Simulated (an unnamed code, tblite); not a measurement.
# The cluster VO₂: a ladder of methods and basis sets, part 2 of 3

How do method and basis change the picture of the cluster VO₂ (doublet)?

unnamed code, Gaussian basis; as each input shows. The steps go on from the part before.

### Step 12. HF/def2-TZVP

Contents of in.yaml:

```yaml
crystal:
  periodic: [false, false, false]
  atoms:
    - {symbol: V, position_ang: [-1.066022, -0.263541, -0.059201]}
    - {symbol: O, position_ang: [0.498025, 0.113527, 0.741535]}
    - {symbol: O, position_ang: [0.567997, 0.150014, -0.682334]}
basis:
  gaussian: {orbitals: def2-TZVP, initial_orbitals: start.molden}
magnetization: {spin_polarized: true, initial_magnetization: 1}
hamiltonian: {xc: hf}
scf: {omitted_lower_state_checks: [starts]}
output: {orbitals: {seedname: orbitals}}
```

Run with:

```
dft run in.yaml --threads 2 --pin off --events-out ev --progress --plain --max-ram 4352MiB
```

The program printed (excerpt; [...] marks lines left out):

```text
Functional definition: HF
  name "HF"
  cite "Fock, Z. Phys. 61, 126 (1930) doi:10.1007/BF01340294"
  parent pbe
[...]
973 factors; their error is unknown
[...]
mean field -29729.28990386 eV, -1092.5312527305 hartree, gradient 1.3e-5 eV, S^2 1.865073; 0 other end points of the search recorded, 0 dependent functions left out
reference -29729.28990386 eV, -1092.5312527305 hartree; 20, 19 occupied and 87, 88 virtual orbitals, 973 factors
Total energy: -29729.28990386 eV, -1092.5312527305 hartree
Checks for a lower state left out: starts
```

Wall time 1.9 s (2 threads of Arm Neoverse V2, shared host).

From the report: HOMO -7.22 eV, LUMO -0.09 eV (over both spins); ⟨S²⟩ 1.865 (pure: 0.75). Doubts: spin contamination.

### Step 13. PBE+5HF/def2-TZVP

Edit in.yaml of step 12 so:

```diff
@@ -9,3 +9,3 @@
 magnetization: {spin_polarized: true, initial_magnetization: 1}
-hamiltonian: {xc: hf}
+hamiltonian: {xc: {text: "exchange = 0.95*pbe_x + 0.05*exact_x\ncorrelation = pbe_c"}}
 scf: {omitted_lower_state_checks: [starts]}
```

Launched as before.

The program printed (excerpt; [...] marks lines left out):

```text
Functional definition: unnamed
[...]
736 factors; their error is unknown
[...]
mean field -29770.00040139 eV, -1094.0273359200 hartree, gradient 3.7e-6 eV, S^2 1.639155; 1 other end points of the search recorded, 0 dependent functions left out
reference -29770.00044370 eV, -1094.0273374749 hartree; 20, 19 occupied and 87, 88 virtual orbitals, 736 factors
Total energy: -29770.00044370 eV, -1094.0273374749 hartree
Checks for a lower state left out: starts
```

It took 8 s on 2 threads of Arm Neoverse V2, shared host.

Report: HOMO -4.31 eV, LUMO -3.17 eV (over both spins); ⟨S²⟩ 1.639 (pure: 0.75); the next solution that the search met lies 0.080 eV higher. Doubts: spin contamination.

### Step 14. PBE+10HF/def2-TZVP

Edit in.yaml of step 13 so:

```diff
@@ -9,3 +9,3 @@
 magnetization: {spin_polarized: true, initial_magnetization: 1}
-hamiltonian: {xc: {text: "exchange = 0.95*pbe_x + 0.05*exact_x\ncorrelation = pbe_c"}}
+hamiltonian: {xc: {text: "exchange = 0.90*pbe_x + 0.10*exact_x\ncorrelation = pbe_c"}}
 scf: {omitted_lower_state_checks: [starts]}
```

The command is unchanged.

The program printed (excerpt; [...] marks lines left out):

```text
Functional definition: unnamed
[...]
745 factors; their error is unknown
[...]
mean field -29769.84524023 eV, -1094.0216338526 hartree, gradient 9.4e-6 eV, S^2 1.653035; 1 other end points of the search recorded, 0 dependent functions left out
reference -29769.84528103 eV, -1094.0216353520 hartree; 20, 19 occupied and 87, 88 virtual orbitals, 745 factors
Total energy: -29769.84528103 eV, -1094.0216353520 hartree
Checks for a lower state left out: starts
```

It took 8 s on 2 threads of Arm Neoverse V2, shared host.

HOMO -4.54 eV, LUMO -2.85 eV (over both spins); ⟨S²⟩ 1.653 (pure: 0.75); the next solution that the search met lies 0.045 eV higher. Doubts: spin contamination.

### Step 15. PBE+15HF/def2-TZVP

Edit in.yaml of step 14 so:

```diff
@@ -9,3 +9,3 @@
 magnetization: {spin_polarized: true, initial_magnetization: 1}
-hamiltonian: {xc: {text: "exchange = 0.90*pbe_x + 0.10*exact_x\ncorrelation = pbe_c"}}
+hamiltonian: {xc: {text: "exchange = 0.85*pbe_x + 0.15*exact_x\ncorrelation = pbe_c"}}
 scf: {omitted_lower_state_checks: [starts]}
```

Same command.

The program printed (excerpt; [...] marks lines left out):

```text
Functional definition: unnamed
[...]
755 factors; their error is unknown
[...]
mean field -29769.71132190 eV, -1094.0167124447 hartree, gradient 9.4e-6 eV, S^2 1.667321; 1 other end points of the search recorded, 0 dependent functions left out
reference -29769.71136192 eV, -1094.0167139155 hartree; 20, 19 occupied and 87, 88 virtual orbitals, 755 factors
Total energy: -29769.71136192 eV, -1094.0167139155 hartree
Checks for a lower state left out: starts
```

Run time: 8.5 s. Hardware: 2 threads of Arm Neoverse V2, shared host.

From the report: HOMO -4.74 eV, LUMO -2.71 eV (over both spins); ⟨S²⟩ 1.667 (pure: 0.75); the next solution that the search met lies 0.014 eV higher. Doubts: spin contamination.

### Step 16. PBE+35HF/def2-TZVP

Edit in.yaml of step 15 so:

```diff
@@ -9,3 +9,3 @@
 magnetization: {spin_polarized: true, initial_magnetization: 1}
-hamiltonian: {xc: {text: "exchange = 0.85*pbe_x + 0.15*exact_x\ncorrelation = pbe_c"}}
+hamiltonian: {xc: {text: "exchange = 0.65*pbe_x + 0.35*exact_x\ncorrelation = pbe_c"}}
 scf: {omitted_lower_state_checks: [starts]}
```

Same command.

The program printed (excerpt; [...] marks lines left out):

```text
Functional definition: unnamed
[...]
852 factors; their error is unknown
[...]
mean field -29769.45009214 eV, -1094.0071124281 hartree, gradient 8.2e-6 eV, S^2 1.726091; 0 other end points of the search recorded, 0 dependent functions left out
reference -29769.45012702 eV, -1094.0071137101 hartree; 20, 19 occupied and 87, 88 virtual orbitals, 852 factors
Total energy: -29769.45012702 eV, -1094.0071137101 hartree
Checks for a lower state left out: starts
```

It took 6 s on 2 threads of Arm Neoverse V2, shared host.

Report: HOMO -5.49 eV, LUMO -2.44 eV (over both spins); ⟨S²⟩ 1.726 (pure: 0.75). Doubts: spin contamination.

### Step 17. PBE+50HF/def2-TZVP

Edit in.yaml of step 16 so:

```diff
@@ -9,3 +9,3 @@
 magnetization: {spin_polarized: true, initial_magnetization: 1}
-hamiltonian: {xc: {text: "exchange = 0.65*pbe_x + 0.35*exact_x\ncorrelation = pbe_c"}}
+hamiltonian: {xc: {text: "exchange = 0.50*pbe_x + 0.50*exact_x\ncorrelation = pbe_c"}}
 scf: {omitted_lower_state_checks: [starts]}
```

Same command.

The program printed (excerpt; [...] marks lines left out):

```text
Functional definition: unnamed
[...]
890 factors; their error is unknown
[...]
mean field -29769.43107135 eV, -1094.0064134269 hartree, gradient 6.6e-6 eV, S^2 1.729904; 0 other end points of the search recorded, 0 dependent functions left out
reference -29769.43109832 eV, -1094.0064144180 hartree; 20, 19 occupied and 87, 88 virtual orbitals, 890 factors
Total energy: -29769.43109832 eV, -1094.0064144180 hartree
Checks for a lower state left out: starts
```

Wall time 6.5 s (2 threads of Arm Neoverse V2, shared host).

Report: HOMO -6.12 eV, LUMO -2.04 eV (over both spins); ⟨S²⟩ 1.730 (pure: 0.75). Doubts: spin contamination.

### Step 18. PBE-D4/def2-SVP

Edit in.yaml of step 17 so:

```diff
@@ -7,5 +7,5 @@
 basis:
-  gaussian: {orbitals: def2-TZVP, initial_orbitals: start.molden}
+  gaussian: {orbitals: def2-SVP, initial_orbitals: start.molden}
 magnetization: {spin_polarized: true, initial_magnetization: 1}
-hamiltonian: {xc: {text: "exchange = 0.50*pbe_x + 0.50*exact_x\ncorrelation = pbe_c"}}
+hamiltonian: {xc: pbe, dispersion: d4}
 scf: {omitted_lower_state_checks: [starts]}
```

Same command.

The program printed (excerpt; [...] marks lines left out):

```text
Functional definition: PBE
  name "PBE"
  cite "Perdew, Burke & Ernzerhof, Phys. Rev. Lett. 77, 3865 (1996) doi:10.1103/PhysRevLett.77.3865"
  parent pbe
[...]
668 factors; their error is unknown
[...]
mean field -29761.47161649 eV, -1093.7139088562 hartree, gradient 2.6e-6 eV, S^2 1.597745; 1 other end points of the search recorded, 0 dependent functions left out
reference -29761.47167060 eV, -1093.7139108446 hartree; 20, 19 occupied and 39, 40 virtual orbitals, 668 factors
Total energy: -29761.51600539 eV, -1093.7155401181 hartree
Checks for a lower state left out: starts
```

Run time: 3 s. Hardware: 2 threads of Arm Neoverse V2, shared host.

HOMO -3.82 eV, LUMO -3.22 eV (over both spins); ⟨S²⟩ 1.598 (pure: 0.75); the next solution that the search met lies 0.088 eV higher. Doubts: spin contamination.

### Step 19. PBE0-D4/def2-SVP

Edit in.yaml of step 18 so:

```diff
@@ -9,3 +9,3 @@
 magnetization: {spin_polarized: true, initial_magnetization: 1}
-hamiltonian: {xc: pbe, dispersion: d4}
+hamiltonian: {xc: pbe0, dispersion: d4}
 scf: {omitted_lower_state_checks: [starts]}
```

The command is unchanged.

The program printed (excerpt; [...] marks lines left out):

```text
Functional definition: PBE0
  name "PBE0"
  cite "Adamo & Barone, J. Chem. Phys. 110, 6158 (1999) doi:10.1063/1.478522"
  cite "Perdew, Burke & Ernzerhof, Phys. Rev. Lett. 77, 3865 (1996) doi:10.1103/PhysRevLett.77.3865"
  parent pbe
[...]
609 factors; integrals over basis functions are off by at most 7.5e-4 eV
[...]
mean field -29760.93111697 eV, -1093.6940458649 hartree, gradient 3.2e-6 eV, S^2 1.741879; 0 other end points of the search recorded, 0 dependent functions left out
reference -29760.93116064 eV, -1093.6940474698 hartree; 20, 19 occupied and 39, 40 virtual orbitals, 609 factors
Total energy: -29760.96759644 eV, -1093.6953864609 hartree
Checks for a lower state left out: starts
```

It took 2.3 s on 2 threads of Arm Neoverse V2, shared host.

HOMO -4.90 eV, LUMO -2.60 eV (over both spins); ⟨S²⟩ 1.742 (pure: 0.75). Doubts: spin contamination.

### Step 20. PBE0-D4/def2-QZVPP

Edit in.yaml of step 19 so:

```diff
@@ -7,3 +7,3 @@
 basis:
-  gaussian: {orbitals: def2-SVP, initial_orbitals: start.molden}
+  gaussian: {orbitals: "def2-QZVPP.json", initial_orbitals: start.molden}
 magnetization: {spin_polarized: true, initial_magnetization: 1}
```

Launched as before.

The program printed (excerpt; [...] marks lines left out):

```text
Functional definition: PBE0
  name "PBE0"
  cite "Adamo & Barone, J. Chem. Phys. 110, 6158 (1999) doi:10.1063/1.478522"
  cite "Perdew, Burke & Ernzerhof, Phys. Rev. Lett. 77, 3865 (1996) doi:10.1103/PhysRevLett.77.3865"
  parent pbe
[...]
962 factors; their error is unknown
[...]
mean field -29770.38079788 eV, -1094.0413152332 hartree, gradient 2.9e-6 eV, S^2 1.726236; 0 other end points of the search recorded, 0 dependent functions left out
reference -29770.38083408 eV, -1094.0413165636 hartree; 20, 19 occupied and 187, 188 virtual orbitals, 962 factors
Total energy: -29770.41726988 eV, -1094.0426555547 hartree
Checks for a lower state left out: starts
```

It took 14 s on 2 threads of Arm Neoverse V2, shared host; peak memory 0.71 GiB.

From the report: HOMO -5.10 eV, LUMO -2.81 eV (over both spins); ⟨S²⟩ 1.726 (pure: 0.75). Doubts: spin contamination.

### Step 21. HF/STO-3G

Edit in.yaml of step 20 so:

```diff
@@ -7,5 +7,5 @@
 basis:
-  gaussian: {orbitals: "def2-QZVPP.json", initial_orbitals: start.molden}
+  gaussian: {orbitals: STO-3G, initial_orbitals: start.molden}
 magnetization: {spin_polarized: true, initial_magnetization: 1}
-hamiltonian: {xc: pbe0, dispersion: d4}
+hamiltonian: {xc: hf}
 scf: {omitted_lower_state_checks: [starts]}
```

Same command.

The program printed (excerpt; [...] marks lines left out):

```text
Functional definition: HF
  name "HF"
  cite "Fock, Z. Phys. 61, 126 (1930) doi:10.1007/BF01340294"
  parent pbe
[...]
400 factors; integrals over basis functions are off by at most 1.9e-4 eV
[...]
mean field -29408.32812934 eV, -1080.7361250725 hartree, gradient 6.1e-6 eV, S^2 1.574977; 0 other end points of the search recorded, 0 dependent functions left out
reference -29408.32812934 eV, -1080.7361250725 hartree; 20, 19 occupied and 8, 9 virtual orbitals, 400 factors
Total energy: -29408.32812934 eV, -1080.7361250725 hartree
Checks for a lower state left out: starts
```

Run time: 0.25 s. Hardware: 2 threads of Arm Neoverse V2, shared host.

HOMO -5.61 eV, LUMO 5.20 eV (over both spins); ⟨S²⟩ 1.575 (pure: 0.75). Doubts: spin contamination.

### Step 22. HF/6-31G

Edit in.yaml of step 21 so:

```diff
@@ -7,3 +7,3 @@
 basis:
-  gaussian: {orbitals: STO-3G, initial_orbitals: start.molden}
+  gaussian: {orbitals: 6-31G, initial_orbitals: start.molden}
 magnetization: {spin_polarized: true, initial_magnetization: 1}
```

Same command.

The program printed (excerpt; [...] marks lines left out):

```text
Functional definition: HF
  name "HF"
  cite "Fock, Z. Phys. 61, 126 (1930) doi:10.1007/BF01340294"
  parent pbe
[...]
552 factors; integrals over basis functions are off by at most 4.4e-4 eV
[...]
mean field -29723.62570311 eV, -1092.3230971920 hartree, gradient 9.8e-6 eV, S^2 2.072966; 0 other end points of the search recorded, 0 dependent functions left out
reference -29723.62570311 eV, -1092.3230971920 hartree; 20, 19 occupied and 27, 28 virtual orbitals, 552 factors
Total energy: -29723.62570311 eV, -1092.3230971920 hartree
Checks for a lower state left out: starts
```

Wall time 0.45 s (2 threads of Arm Neoverse V2, shared host).

HOMO -7.02 eV, LUMO -0.15 eV (over both spins); ⟨S²⟩ 2.073 (pure: 0.75). Doubts: spin contamination.

### Step 23. B3LYP-D4/6-31G

Edit in.yaml of step 22 so:

```diff
@@ -9,3 +9,3 @@
 magnetization: {spin_polarized: true, initial_magnetization: 1}
-hamiltonian: {xc: hf}
+hamiltonian: {xc: {name: B3LYP}, dispersion: d4}
 scf: {omitted_lower_state_checks: [starts]}
```

Launched as before.

The program printed (excerpt; [...] marks lines left out):

```text
Functional definition: B3LYP
  name "B3LYP"
  cite "Stephens, Devlin, Chabalowski & Frisch, J. Phys. Chem. 98, 11623 (1994) doi:10.1021/j100096a001"
  cite "Becke, Phys. Rev. A 38, 3098 (1988) doi:10.1103/PhysRevA.38.3098"
  cite "Lee, Yang & Parr, Phys. Rev. B 37, 785 (1988) doi:10.1103/PhysRevB.37.785"
  cite "Vosko, Wilk & Nusair, Can. J. Phys. 58, 1200 (1980) doi:10.1139/p80-159"
[...]
552 factors; integrals over basis functions are off by at most 4.4e-4 eV
[...]
mean field -29774.61491386 eV, -1094.1969161255 hartree, gradient 2.3e-6 eV, S^2 1.752846; 0 other end points of the search recorded, 0 dependent functions left out
reference -29774.61512392 eV, -1094.1969238449 hartree; 20, 19 occupied and 27, 28 virtual orbitals, 552 factors
Total energy: -29774.68876009 eV, -1094.1996299244 hartree
Checks for a lower state left out: starts
```

Wall time 1.9 s (2 threads of Arm Neoverse V2, shared host).

Report: HOMO -4.92 eV, LUMO -3.24 eV (over both spins); ⟨S²⟩ 1.753 (pure: 0.75). Doubts: spin contamination.

### Step 24. PBE0-D4/def2-TZVPD

Edit in.yaml of step 23 so:

```diff
@@ -7,5 +7,5 @@
 basis:
-  gaussian: {orbitals: 6-31G, initial_orbitals: start.molden}
+  gaussian: {orbitals: def2-TZVPD, initial_orbitals: start.molden}
 magnetization: {spin_polarized: true, initial_magnetization: 1}
-hamiltonian: {xc: {name: B3LYP}, dispersion: d4}
+hamiltonian: {xc: pbe0, dispersion: d4}
 scf: {omitted_lower_state_checks: [starts]}
```

Same command.

The program printed (excerpt; [...] marks lines left out):

```text
Functional definition: PBE0
  name "PBE0"
  cite "Adamo & Barone, J. Chem. Phys. 110, 6158 (1999) doi:10.1063/1.478522"
  cite "Perdew, Burke & Ernzerhof, Phys. Rev. Lett. 77, 3865 (1996) doi:10.1103/PhysRevLett.77.3865"
  parent pbe
[...]
875 factors; their error is unknown
[...]
mean field -29769.61383464 eV, -1094.0131298541 hartree, gradient 8.5e-6 eV, S^2 1.728602; 0 other end points of the search recorded, 0 dependent functions left out
reference -29769.61387107 eV, -1094.0131311929 hartree; 20, 19 occupied and 108, 109 virtual orbitals, 875 factors
Total energy: -29769.65030687 eV, -1094.0144701839 hartree
Checks for a lower state left out: starts
```

Wall time 7 s (2 threads of Arm Neoverse V2, shared host).

From the report: HOMO -5.12 eV, LUMO -2.84 eV (over both spins); ⟨S²⟩ 1.729 (pure: 0.75). Doubts: spin contamination.

(Continued in part 3 of 3.)
